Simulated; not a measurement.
# ClHNSi− (SMILES [N-]=[SiH]Cl): energies and forces away from the minimum, part 2 of 2

Gaussian basis. The steps go on from the part before.

## Step 4: Structure 3, width 0.09 Å

Contents of pbe-tzvppd/in.yaml:

```yaml
crystal:
  periodic: [false, false, false]
  atoms:
    - {symbol: N, position_ang: [0.233371, 1.245384, -1.388463]}
    - {symbol: Si, position_ang: [-0.007301, 0.214365, -0.096932]}
    - {symbol: Cl, position_ang: [0.919464, -1.500521, 0.506983]}
    - {symbol: H, position_ang: [-1.164661, 0.075065, 0.884856]}
basis:
  gaussian: {orbitals: "def2-TZVPPD.json"}
total_charge: -1
hamiltonian: {xc: pbe, dispersion: d4}
output: {forces: true}
```

r2scan-tzvppd/in.yaml differs from pbe-tzvppd/in.yaml so:

```diff
-hamiltonian: {xc: pbe, dispersion: d4}
+hamiltonian: {xc: r2scan, dispersion: d4}
```

pbe0-tzvppd/in.yaml:

```diff
-hamiltonian: {xc: pbe, dispersion: d4}
-output: {forces: true}
+hamiltonian: {xc: pbe0, dispersion: d4}
+output: {forces: true, orbitals: {seedname: orbitals}}
```

wb97mv-tzvppd/in.yaml:

```diff
-hamiltonian: {xc: pbe, dispersion: d4}
+hamiltonian: {xc: {name: wB97M-V}}
```

ccsdt-tzvppd/in.yaml:

```diff
-hamiltonian: {xc: pbe, dispersion: d4}
+correlation: {method: ccsd_t}
```

One command serves all of them, each in its own folder.

The run is started by

```sh
dft run in.yaml --threads 2 --pin off --events-out ev --progress --plain --max-ram 4352MiB
```

Output in pbe-tzvppd, shortened:

```text
Functional definition: PBE
  name "PBE"
  cite "Perdew, Burke & Ernzerhof, Phys. Rev. Lett. 77, 3865 (1996) doi:10.1103/PhysRevLett.77.3865"
  parent pbe
[...]
867 factors; their error is unknown
[...]
mean field -21897.35401226 eV, -804.7129173910 hartree, gradient 7.7e-6 eV, S^2 0.000000; 0 other end points of the search recorded, 0 dependent functions left out
[...]
reference -21897.35405510 eV, -804.7129189654 hartree; 20, 20 occupied and 133, 133 virtual orbitals, 867 factors
Total energy: -21897.46286331 eV, -804.7169175932 hartree
Atom 0 at     0.233371     1.245384    -1.388463 Å, force    -0.267403    -1.540580     2.021697 eV/Å
Atom 1 at    -0.007301     0.214365    -0.096932 Å, force    -0.817308     2.983927    -2.515046 eV/Å
Atom 2 at     0.919464    -1.500521     0.506983 Å, force     1.118394    -1.673902     0.514422 eV/Å
Atom 3 at    -1.164661     0.075065     0.884856 Å, force    -0.033684     0.230555    -0.021073 eV/Å
Dipole moment:     0.073068    -0.923860     0.796582 e Å
```

r2scan-tzvppd printed, shortened:

```text
[... 5 set-up lines as earlier in the session ...]
[...]
867 factors; their error is unknown
[...]
mean field -21905.64864681 eV, -805.0177395885 hartree, gradient 8.6e-6 eV, S^2 0.000000; 0 other end points of the search recorded, 0 dependent functions left out
[...]
reference -21905.64866225 eV, -805.0177401556 hartree; 20, 20 occupied and 133, 133 virtual orbitals, 867 factors
Total energy: -21905.67257505 eV, -805.0186189350 hartree
Atom 0 at     0.233371     1.245384    -1.388463 Å, force    -0.337436    -1.890980     2.453789 eV/Å
Atom 1 at    -0.007301     0.214365    -0.096932 Å, force    -0.811539     3.137220    -2.753793 eV/Å
Atom 2 at     0.919464    -1.500521     0.506983 Å, force     1.048060    -1.509750     0.443583 eV/Å
Atom 3 at    -1.164661     0.075065     0.884856 Å, force     0.100916     0.263510    -0.143578 eV/Å
Dipole moment:     0.075882    -0.969595     0.835040 e Å
```

Output in pbe0-tzvppd, shortened:

```text
[... 5 set-up lines as earlier in the session ...]
[...]
894 factors; their error is unknown
[...]
mean field -21898.64666006 eV, -804.7604213215 hartree, gradient 2.9e-5 eV, S^2 0.000000; 0 other end points of the search recorded, 0 dependent functions left out
[...]
reference -21898.64669413 eV, -804.7604225735 hartree; 20, 20 occupied and 133, 133 virtual orbitals, 894 factors
Total energy: -21898.73805661 eV, -804.7637800825 hartree
Atom 0 at     0.233371     1.245384    -1.388463 Å, force    -0.386872    -2.100845     2.707231 eV/Å
Atom 1 at    -0.007301     0.214365    -0.096932 Å, force    -0.748235     3.242724    -2.926488 eV/Å
Atom 2 at     0.919464    -1.500521     0.506983 Å, force     0.996900    -1.412412     0.402853 eV/Å
Atom 3 at    -1.164661     0.075065     0.884856 Å, force     0.138207     0.270533    -0.183596 eV/Å
Dipole moment:     0.065496    -0.983206     0.859565 e Å
```

Output in wb97mv-tzvppd, shortened:

```text
[... 5 set-up lines as earlier in the session ...]
  # Of w^i u^j: cxij and so on, Table III.
[...]
  gx(w, u) = 1 - cx + cx01*u + cx10*w
  gss(w, u) = css00 + css04*u^4 + css10*w + css20*w^2 + css43*w^4*u^3
  gos(w, u) = cos00 + cos10*w + (cos20 + cos21*u)*w^2 + (cos60 + cos61*u)*w^6
[...]
      + integral(e_c_pw_mod_opposite_spin*gos(b97_w_opposite, b97_u_opposite)) + vv10(b, c)
875 factors; their error is unknown
191 factors; integrals over basis functions are off by at most 4.5e-5 eV
[...]
mean field -21906.26743465 eV, -805.0404796219 hartree, gradient 6.3e-5 eV, S^2 0.000000; 0 other end points of the search recorded, 0 dependent functions left out
[...]
reference -21906.26748999 eV, -805.0404816557 hartree; 20, 20 occupied and 133, 133 virtual orbitals, 875 factors
Total energy: -21906.26748999 eV, -805.0404816557 hartree
Atom 0 at     0.233371     1.245384    -1.388463 Å, force    -0.434857    -2.289815     2.943724 eV/Å
Atom 1 at    -0.007301     0.214365    -0.096932 Å, force    -0.841767     3.442216    -3.059186 eV/Å
Atom 2 at     0.919464    -1.500521     0.506983 Å, force     1.020264    -1.447292     0.410070 eV/Å
Atom 3 at    -1.164661     0.075065     0.884856 Å, force     0.256359     0.294891    -0.294608 eV/Å
Dipole moment:     0.063083    -1.023130     0.901835 e Å
```

Log of ccsdt-tzvppd, shortened:

```text
[... 4 set-up lines as earlier in the session ...]
[...]
904 factors; integrals over basis functions are off by at most 7.7e-4 eV
[...]
mean field -21863.51294241 eV, -803.4692810122 hartree, gradient 2.2e-6 eV, S^2 0.000000; 0 other end points of the search recorded, 0 dependent functions left out; unrestricted orbitals would lower it
[...]
11 core orbitals not correlated: weight in the atoms' cores, before any rotation towards them, 1.000 or more for the frozen orbitals, at most 0.000 for the correlated occupied ones
reference -21863.51294241 eV, -803.4692810122 hartree; 9, 9 occupied and 133, 133 virtual orbitals, 904 factors
second order -15.06579223 eV of doubles, -0.00000000 eV of singles
cycle   1  -14.65600878 eV  change    4.1e-1 eV  update   1.5e-1
[...]
cycle  18  -15.40293343 eV  change    2.2e-7 eV  update   1.7e-6
perturbative correction -0.93296603 eV, -0.0342858693 hartree
[...]
working
Total energy: -21879.84884187 eV, -804.0696142447 hartree
Atom 0 at     0.233371     1.245384    -1.388463 Å, force    -0.277299    -1.522961     1.976563 eV/Å
Atom 1 at    -0.007301     0.214365    -0.096932 Å, force    -0.968203     2.863668    -2.226472 eV/Å
Atom 2 at     0.919464    -1.500521     0.506983 Å, force     1.078794    -1.604643     0.473505 eV/Å
Atom 3 at    -1.164661     0.075065     0.884856 Å, force     0.166708     0.263936    -0.223597 eV/Å
Dipole moment:     0.067211    -0.953868     0.817369 e Å
```

Wall times: 3 s (pbe-tzvppd), 6 s (r2scan-tzvppd), 4.3 s (pbe0-tzvppd), 13 s (wb97mv-tzvppd), 2.5 min (ccsdt-tzvppd) on 2 threads of Arm Neoverse N1, shared host; peak memory 1.6 GiB.

| method | RMS force component (eV/Å) | RMS error against CCSD(T) (eV/Å) | angle to CCSD(T) forces (°) |
| --- | --- | --- | --- |
| PBE-D4 | 1.494 | 0.133 | 4.6 |
| r2SCAN-D4 | 1.619 | 0.253 | 6.3 |
| PBE0-D4 | 1.703 | 0.367 | 9.0 |
| wB97M-V | 1.816 | 0.469 | 9.5 |
| CCSD(T) | 1.429 | reference | reference |

## Step 5: Structure 4, width 0.06 Å

Contents of pbe-tzvppd/in.yaml:

```yaml
crystal:
  periodic: [false, false, false]
  atoms:
    - {symbol: N, position_ang: [0.232153, 1.316776, -1.237889]}
    - {symbol: Si, position_ang: [-0.084458, 0.176641, -0.087092]}
    - {symbol: Cl, position_ang: [0.984273, -1.546888, 0.427607]}
    - {symbol: H, position_ang: [-1.332236, 0.038967, 0.872949]}
basis:
  gaussian: {orbitals: "def2-TZVPPD.json"}
total_charge: -1
hamiltonian: {xc: pbe, dispersion: d4}
output: {forces: true}
```

r2scan-tzvppd/in.yaml differs from pbe-tzvppd/in.yaml so:

```diff
-hamiltonian: {xc: pbe, dispersion: d4}
+hamiltonian: {xc: r2scan, dispersion: d4}
```

pbe0-tzvppd/in.yaml:

```diff
-hamiltonian: {xc: pbe, dispersion: d4}
-output: {forces: true}
+hamiltonian: {xc: pbe0, dispersion: d4}
+output: {forces: true, orbitals: {seedname: orbitals}}
```

wb97mv-tzvppd/in.yaml:

```diff
-hamiltonian: {xc: pbe, dispersion: d4}
+hamiltonian: {xc: {name: wB97M-V}}
```

ccsdt-tzvppd/in.yaml:

```diff
-hamiltonian: {xc: pbe, dispersion: d4}
+correlation: {method: ccsd_t}
```

The same command starts each run, in its folder.

The run is started by

```sh
dft run in.yaml --threads 2 --pin off --events-out ev --progress --plain --max-ram 4352MiB
```

pbe-tzvppd printed, shortened:

```text
[... 4 set-up lines as earlier in the session ...]
[...]
867 factors; their error is unknown
[...]
mean field -21897.47388946 eV, -804.7173227966 hartree, gradient 4.2e-5 eV, S^2 0.000000; 0 other end points of the search recorded, 0 dependent functions left out
[...]
reference -21897.47393246 eV, -804.7173243771 hartree; 20, 20 occupied and 133, 133 virtual orbitals, 867 factors
Total energy: -21897.58255678 eV, -804.7213162471 hartree
Atom 0 at     0.232153     1.316776    -1.237889 Å, force    -0.357344    -1.360359     1.410365 eV/Å
Atom 1 at    -0.084458     0.176641    -0.087092 Å, force    -0.807125     2.325205    -1.379970 eV/Å
Atom 2 at     0.984273    -1.546888     0.427607 Å, force     0.501833    -0.922415     0.354506 eV/Å
Atom 3 at    -1.332236     0.038967     0.872949 Å, force     0.662636    -0.042431    -0.384902 eV/Å
Dipole moment:     0.061753    -0.942254     0.689518 e Å
```

Output in r2scan-tzvppd, shortened:

```text
[... 5 set-up lines as earlier in the session ...]
[...]
867 factors; their error is unknown
[...]
mean field -21905.76019170 eV, -805.0218387876 hartree, gradient 1.0e-5 eV, S^2 0.000000; 0 other end points of the search recorded, 0 dependent functions left out
[...]
reference -21905.76020727 eV, -805.0218393594 hartree; 20, 20 occupied and 133, 133 virtual orbitals, 867 factors
Total energy: -21905.78418597 eV, -805.0227205606 hartree
Atom 0 at     0.232153     1.316776    -1.237889 Å, force    -0.456170    -1.756359     1.802987 eV/Å
Atom 1 at    -0.084458     0.176641    -0.087092 Å, force    -0.760492     2.541490    -1.607757 eV/Å
Atom 2 at     0.984273    -1.546888     0.427607 Å, force     0.397980    -0.752133     0.302748 eV/Å
Atom 3 at    -1.332236     0.038967     0.872949 Å, force     0.818682    -0.032997    -0.497978 eV/Å
Dipole moment:     0.063129    -0.990166     0.725320 e Å
```

Output in pbe0-tzvppd, shortened:

```text
[... 5 set-up lines as earlier in the session ...]
[...]
894 factors; their error is unknown
[...]
mean field -21898.75573367 eV, -804.7644297025 hartree, gradient 1.1e-5 eV, S^2 0.000000; 0 other end points of the search recorded, 0 dependent functions left out
[...]
reference -21898.75576785 eV, -804.7644309587 hartree; 20, 20 occupied and 133, 133 virtual orbitals, 894 factors
Total energy: -21898.84710644 eV, -804.7677875901 hartree
Atom 0 at     0.232153     1.316776    -1.237889 Å, force    -0.519602    -1.988319     2.033629 eV/Å
Atom 1 at    -0.084458     0.176641    -0.087092 Å, force    -0.686895     2.653390    -1.754466 eV/Å
Atom 2 at     0.984273    -1.546888     0.427607 Å, force     0.336763    -0.644467     0.265082 eV/Å
Atom 3 at    -1.332236     0.038967     0.872949 Å, force     0.869734    -0.020604    -0.544245 eV/Å
Dipole moment:     0.048957    -1.006549     0.749114 e Å
```

Log of wb97mv-tzvppd, shortened:

```text
[... 5 set-up lines as earlier in the session ...]
  # Of w^i u^j: cxij and so on, Table III.
[...]
  gx(w, u) = 1 - cx + cx01*u + cx10*w
  gss(w, u) = css00 + css04*u^4 + css10*w + css20*w^2 + css43*w^4*u^3
  gos(w, u) = cos00 + cos10*w + (cos20 + cos21*u)*w^2 + (cos60 + cos61*u)*w^6
[...]
      + integral(e_c_pw_mod_opposite_spin*gos(b97_w_opposite, b97_u_opposite)) + vv10(b, c)
875 factors; their error is unknown
191 factors; integrals over basis functions are off by at most 5.0e-5 eV
[...]
mean field -21906.37513659 eV, -805.0444375953 hartree, gradient 8.7e-5 eV, S^2 0.000000; 0 other end points of the search recorded, 0 dependent functions left out
[...]
reference -21906.37519238 eV, -805.0444396455 hartree; 20, 20 occupied and 133, 133 virtual orbitals, 875 factors
Total energy: -21906.37519238 eV, -805.0444396455 hartree
Atom 0 at     0.232153     1.316776    -1.237889 Å, force    -0.581212    -2.198367     2.246765 eV/Å
Atom 1 at    -0.084458     0.176641    -0.087092 Å, force    -0.766173     2.861138    -1.867027 eV/Å
Atom 2 at     0.984273    -1.546888     0.427607 Å, force     0.344669    -0.658627     0.269251 eV/Å
Atom 3 at    -1.332236     0.038967     0.872949 Å, force     1.002716    -0.004144    -0.648990 eV/Å
Dipole moment:     0.044747    -1.049505     0.786503 e Å
```

ccsdt-tzvppd printed, shortened:

```text
[... 4 set-up lines as earlier in the session ...]
[...]
906 factors; integrals over basis functions are off by at most 8.5e-4 eV
[...]
mean field -21863.63564320 eV, -803.4737901832 hartree, gradient 1.7e-6 eV, S^2 0.000000; 0 other end points of the search recorded, 0 dependent functions left out; unrestricted orbitals would lower it
[...]
11 core orbitals not correlated: weight in the atoms' cores, before any rotation towards them, 1.000 or more for the frozen orbitals, at most 0.000 for the correlated occupied ones
reference -21863.63564320 eV, -803.4737901832 hartree; 9, 9 occupied and 133, 133 virtual orbitals, 906 factors
second order -15.02372545 eV of doubles, -0.00000000 eV of singles
cycle   1  -14.63629339 eV  change    3.9e-1 eV  update   1.5e-1
[...]
cycle  17  -15.37585417 eV  change    7.3e-7 eV  update   2.0e-6
perturbative correction -0.93020191 eV, -0.0341842896 hartree
[...]
working
Total energy: -21879.94169928 eV, -804.0730266912 hartree
Atom 0 at     0.232153     1.316776    -1.237889 Å, force    -0.353448    -1.324611     1.368228 eV/Å
Atom 1 at    -0.084458     0.176641    -0.087092 Å, force    -0.966168     2.159687    -1.122263 eV/Å
Atom 2 at     0.984273    -1.546888     0.427607 Å, force     0.408191    -0.800596     0.324516 eV/Å
Atom 3 at    -1.332236     0.038967     0.872949 Å, force     0.911424    -0.034479    -0.570481 eV/Å
Dipole moment:     0.055559    -0.973211     0.714524 e Å
```

Wall times: 2.8 s (pbe-tzvppd), 6.5 s (r2scan-tzvppd), 4.3 s (pbe0-tzvppd), 13 s (wb97mv-tzvppd), 2.4 min (ccsdt-tzvppd) on 2 threads of Arm Neoverse N1, shared host; peak memory 1.6 GiB.

| method | RMS force component (eV/Å) | RMS error against CCSD(T) (eV/Å) | angle to CCSD(T) forces (°) |
| --- | --- | --- | --- |
| PBE-D4 | 1.070 | 0.142 | 7.4 |
| r2SCAN-D4 | 1.221 | 0.262 | 9.1 |
| PBE0-D4 | 1.310 | 0.373 | 12.0 |
| wB97M-V | 1.430 | 0.476 | 12.1 |
| CCSD(T) | 1.028 | reference | reference |

## Step 6: All structures together

Energy above the minimum (eV):

| structure | width (Å) | PBE-D4 | r2SCAN-D4 | PBE0-D4 | wB97M-V | Hartree-Fock | MP2 | CCSD | CCSD(T) |
| --- | --- | --- | --- | --- | --- | --- | --- | --- | --- |
| 1 | 0.06 | -0.006 | 0.018 | 0.030 | 0.044 | 0.083 | 0.006 | 0.027 | 0.008 |
| 2 | 0.04 | 0.073 | 0.055 | 0.048 | 0.031 | -0.002 | 0.070 | 0.047 | 0.061 |
| 3 | 0.09 | 0.255 | 0.289 | 0.304 | 0.340 | 0.436 | 0.222 | 0.278 | 0.236 |
| 4 | 0.06 | 0.136 | 0.177 | 0.195 | 0.232 | 0.314 | 0.142 | 0.182 | 0.143 |

What each level costs and misses (shared host):

| method | mean energy error from CCSD(T) (eV) | mean time a point |
| --- | --- | --- |
| PBE-D4 | 0.013 | 2.9 s |
| r2SCAN-D4 | 0.026 | 6.2 s |
| PBE0-D4 | 0.039 | 4.2 s |
| wB97M-V | 0.065 | 13 s |
| Hartree-Fock | 0.127 | part of the CCSD(T) run |
| MP2 | 0.006 | part of the CCSD(T) run |
| CCSD | 0.028 | part of the CCSD(T) run |
| CCSD(T) | 0 | 2.4 min |

For cost: PBE-D4 comes within 0.013 eV at 2.9 s a point, where CCSD(T) needs 2.4 min.

## Step 7: Outcome

The summary covers parts 1 to 2.

| quantity | value |
| --- | --- |
| energy above the minimum, CCSD(T) | 0.008, 0.061, 0.236, 0.143 eV |
| mean energy error | PBE-D4 0.013, r2SCAN-D4 0.026, PBE0-D4 0.039, wB97M-V 0.065, Hartree-Fock 0.127, MP2 0.006, CCSD 0.028 eV |
| mean RMS force error | PBE-D4 0.144, r2SCAN-D4 0.266, PBE0-D4 0.379, wB97M-V 0.480 eV/Å |
| largest T1 diagnostic | 0.024 |

What this shows: MP2 gives the best energies and Hartree-Fock the worst. For forces PBE-D4 is best, off by 16 % of the typical force, and wB97M-V worst (55 %); with few structures and a triple-zeta reference, gaps of a few points rank nothing. The restricted Hartree–Fock reference is unstable towards an unrestricted one at one or more of these structures.
